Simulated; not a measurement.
Results of PBE0 (PAW) for rock-salt BaSe.

Numerical settings: plane-wave cutoff 460 eV, 8×8×8 k mesh, Fermi–Dirac smearing 0.01 eV, scalar-relativistic PAW data made under PBE.

A third-order Birch–Murnaghan fit to the energies gives V0 = 36.497 Å³/atom, B0 = 38.3 GPa, B′ = 4.4.

```
V (Å³/atom)  P (GPa)
-----------  -------
34.617         2.279
35.276         1.405
36.439         0.061
37.350             …
38.261             …
```

Problem. Estimate the withheld pressures from this fit; the answers are the runs' own values.

Solution. 
- 37.350, P (GPa): -0.841
- 38.261, P (GPa): -1.629

The formula P = (3/2) B0 (x^(7/3) − x^(5/3)) [1 + (3/4)(B′ − 4)(x^(2/3) − 1)] with x = V0/V meets the computed pressures within 0.01 GPa when these rounded values are put in.

Measured, for comparison: equilibrium volume per atom 35.85 Å³/atom (room temperature, no zero-point or thermal correction; as tabulated in Lucero et al. (2012), arXiv:1111.4515). Computed (rounded) less measured: equilibrium volume per atom +1.8 %.

Spin–orbit coupling is not included.
